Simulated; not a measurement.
# The cluster Cu₃H: a spread of methods and bases

Aim: run the cluster Cu₃H under a spread of inputs, and see what each costs and gives.

Computed with an electronic-structure code, Gaussian basis. Level: the settings change from run to run.

1 further run of the same task is left out (set aside as unsound or not needed). Runs told in other sessions of the task aren't counted.

### Step 1. The relaxed structure

An earlier PBE-D4 in a triple-zeta def2 set relaxation fixed the geometry.

4 atoms, charge 0, spin multiplicity 1.

Atoms are counted from 1 here; the program's logs count them from 0.

Bond lengths: Cu1–Cu2 2.398 Å, Cu1–Cu3 2.475 Å, Cu1–H4 1.523 Å, Cu2–Cu3 2.294 Å. Angles: Cu2–Cu1–Cu3 56.1°, Cu2–Cu1–H4 137.3°, Cu3–Cu1–H4 166.6°, Cu1–Cu2–Cu3 63.6°, Cu1–Cu3–Cu2 60.2°.

### Step 2. revPBE0/6-31G

This run has charge -1, multiplicity 2, atoms shaken by 0.15 Å, D4 dispersion.

in.yaml reads:

```yaml
crystal:
  periodic: [false, false, false]
  atoms:
    - {symbol: Cu, position_ang: [0.221353, 0.801574, -0.429997]}
    - {symbol: Cu, position_ang: [-0.262761, -0.265026, 1.678291]}
    - {symbol: Cu, position_ang: [0.282850, -1.692496, 0.400917]}
    - {symbol: H, position_ang: [-0.105060, 1.862906, -1.448641]}
basis:
  gaussian: {orbitals: 6-31G}
total_charge: -1
magnetization: {spin_polarized: true, initial_magnetization: 1}
hamiltonian: {xc: {name: revPBE0}, dispersion: d4}
output: {forces: true}
```

Launch:

```
$ dft run in.yaml --threads 4 --pin off --events-out ev --progress --plain --max-ram 3916MiB
```

The program printed (excerpt; [...] marks lines left out):

```text
Functional definition: revPBE0
  name "revPBE0"
  cite "Zhang & Yang, Phys. Rev. Lett. 80, 890 (1998) doi:10.1103/PhysRevLett.80.890"
  cite "Adamo & Barone, J. Chem. Phys. 110, 6158 (1999) doi:10.1063/1.478522"
  cite "Perdew, Burke & Ernzerhof, Phys. Rev. Lett. 77, 3865 (1996) doi:10.1103/PhysRevLett.77.3865"
[...]
887 factors; integrals over basis functions are off by at most 1.2e-3 eV
[...]
a density is far from that of the atoms, so the factors are made again for it
962 factors; integrals over basis functions are off by at most 1.1e-4 eV
mean field -133901.13139530 eV, -4920.7758173308 hartree, gradient 2.4e-5 eV, S^2 0.766169; 0 other end points of the search recorded, 0 dependent functions left out
[...]
reference -133901.13142547 eV, -4920.7758184393 hartree; 45, 44 occupied and 44, 45 virtual orbitals, 962 factors
Total energy: -133901.41962081 eV, -4920.7864094226 hartree
Atom 0 at     0.221353     0.801574    -0.429997 Å, force    -0.079393    -1.475725     1.376144 eV/Å
Atom 1 at    -0.262761    -0.265026     1.678291 Å, force    -0.406825     2.141974     0.399085 eV/Å
Atom 2 at     0.282850    -1.692496     0.400917 Å, force     0.560514    -0.575933    -1.811081 eV/Å
Atom 3 at    -0.105060     1.862906    -1.448641 Å, force    -0.074296    -0.090316     0.035852 eV/Å
Dipole moment:     0.031048    -0.445339     0.491114 e Å
```

Run time: 13 s. Hardware: 4 threads of Arm Neoverse V2, shared host.

Largest force 2.216 eV/Å, ⟨S²⟩ 0.766.

### Step 3. PBE/STO-3G

Set apart from the defaults: atoms shaken by 0.08 Å, high accuracy.

in.yaml reads:

```yaml
crystal:
  periodic: [false, false, false]
  atoms:
    - {symbol: Cu, position_ang: [0.100558, 0.374630, -0.601360]}
    - {symbol: Cu, position_ang: [-0.312235, -0.307784, 1.714508]}
    - {symbol: Cu, position_ang: [0.258581, -2.083219, 0.455739]}
    - {symbol: H, position_ang: [-0.082358, 1.728075, -1.364991]}
basis:
  gaussian: {orbitals: STO-3G}
hamiltonian: {xc: {name: PBE}}
accuracy: high
```

Launched as before.

The program printed (excerpt; [...] marks lines left out):

```text
Functional definition: PBE
  name "PBE"
  cite "Perdew, Burke & Ernzerhof, Phys. Rev. Lett. 77, 3865 (1996) doi:10.1103/PhysRevLett.77.3865"
  parent pbe
[...]
794 factors; integrals over basis functions are off by at most 7.5e-8 eV
[...]
mean field -132373.61750737 eV, -4864.6407173352 hartree, gradient 3.2e-8 eV, S^2 0.000000; 10 other end points of the search recorded, 0 dependent functions left out
reference -132373.61750972 eV, -4864.6407174217 hartree; 44, 44 occupied and 11, 11 virtual orbitals, 794 factors
Total energy: -132373.61750972 eV, -4864.6407174217 hartree
```

Wall time 18 s (4 threads of Arm Neoverse V2, shared host).

### Step 4. B97/def2-mTZVPP

in.yaml reads:

```yaml
crystal:
  periodic: [false, false, false]
  atoms:
    - {symbol: Cu, position_ang: [0.055850, 0.402942, -0.584153]}
    - {symbol: Cu, position_ang: [-0.344325, -0.170569, 1.709686]}
    - {symbol: Cu, position_ang: [0.268709, -1.890444, 0.320929]}
    - {symbol: H, position_ang: [0.019755, 1.658071, -1.446461]}
basis:
  gaussian: {orbitals: def2-mTZVPP}
hamiltonian: {xc: {name: B97}}
scf: {omitted_lower_state_checks: [starts]}
output: {forces: true}
```

The command is unchanged.

The program printed (excerpt; [...] marks lines left out):

```text
Functional definition: B97
  name "B97"
  cite "Becke, J. Chem. Phys. 107, 8554 (1997) doi:10.1063/1.475007"
[...]
      + integral(e_c_pw_opposite_spin*poly(b97_u_opposite, cos0, cos1, cos2))
[...]
1148 factors; integrals over basis functions are off by at most 5.1e-4 eV
[...]
mean field -133931.40680062 eV, -4921.8884179548 hartree, gradient 1.3e-5 eV, S^2 0.000000; 0 other end points of the search recorded, 0 dependent functions left out
[...]
reference -133931.40683075 eV, -4921.8884190621 hartree; 44, 44 occupied and 60, 60 virtual orbitals, 1148 factors
Total energy: -133931.40683075 eV, -4921.8884190621 hartree
Atom 0 at     0.055850     0.402942    -0.584153 Å, force     0.008614     0.127523    -0.143761 eV/Å
Atom 1 at    -0.344325    -0.170569     1.709686 Å, force    -0.062016     0.059136     0.234448 eV/Å
Atom 2 at     0.268709    -1.890444     0.320929 Å, force     0.049878    -0.230857    -0.038571 eV/Å
Atom 3 at     0.019755     1.658071    -1.446461 Å, force     0.003524     0.044198    -0.052115 eV/Å
Dipole moment:    -0.027664    -0.700470     0.699135 e Å
Checks for a lower state left out: starts
```

Run time: 5.5 s. Hardware: 4 threads of Arm Neoverse V2, shared host.

Largest force 0.250 eV/Å, dipole 4.76 D.

### Step 5. The runs in one table

```
          level  charge  multiplicity  geometry  functions  energy (eV)   time
  revPBE0/6-31G      -1             2    shaken         89  -133901.420   13 s
     PBE/STO-3G       0             1    shaken         55  -132373.618   18 s
B97/def2-mTZVPP       0             1   relaxed        104  -133931.407  5.5 s
```

### Step 6. Summary of results

```
quantity                   value
    runs                       3
quickest  B97/def2-mTZVPP, 5.5 s
 slowest        PBE/STO-3G, 18 s
```

**Reading.** The runs differ in state or geometry as well as level, so their energies can't be set against each other. Run time spans a factor of 3, from B97/def2-mTZVPP to PBE/STO-3G. The jobs differ in tasks and options as well as level. At the PBE-D4/def2-TZVP geometry and in the same state, the sound runs without point charges leave forces up to 0.25 eV/Å (B97/def2-mTZVPP).
